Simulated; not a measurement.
# Work function of the (110) face of fcc Ir: levels of theory against measurement

Reference value: 5.42 eV (measured, temperature not stated; as tabulated in Tran et al. (2019), arXiv:1902.07811).

### Question
Which of these levels comes closest to the reference?
(A) PBEsol
(B) PBE
(C) LDA

### Answer
C, LDA

| level (code) | value (eV) | difference (eV) |
|---|---|---|
| LDA | 5.30 | -0.12 |
| PBE | 4.96 | -0.46 |
| PBEsol | 5.06 | -0.36 |

Of these levels LDA (-0.12 eV) comes nearest. Farthest off: PBE (-0.46 eV). Of these only LDA lands within 0.3 eV.

Density-functional levels without +SOC have no spin–orbit coupling. Computed faces are unreconstructed. Each level is taken at its own relaxed cell. The program's density-functional and Hartree–Fock values are scalar-relativistic unless marked +SOC, with PAW data made under PBE.

Differences are worked out from the printed values.
